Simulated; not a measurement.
Q: SrTe (rock salt, Fm-3m) is relaxed with the unnamed program at the PBE level (PAW). What lattice parameters of the conventional cell result?

A: a = 6.719 Å.

Q: Is it a metal or does it have a gap at this level?

A: A gap of 1.78 eV, indirect.

Measured, for comparison: a (Å) 6.659 [temperature not stated; as given in S. C. Rakesh Roshan, N. Yedukondalu, Rajmohan Muthaiah et al., ACS Applied Energy Materials (2021), arXiv:2110.13857] against 6.719. The calculation is for a static lattice.

Symmetry was held in the PBE relaxation. Scalar-relativistic: spin–orbit coupling is off unless named, which matters more the heavier the elements.

Potentials: the later of the program's two PAW sets.
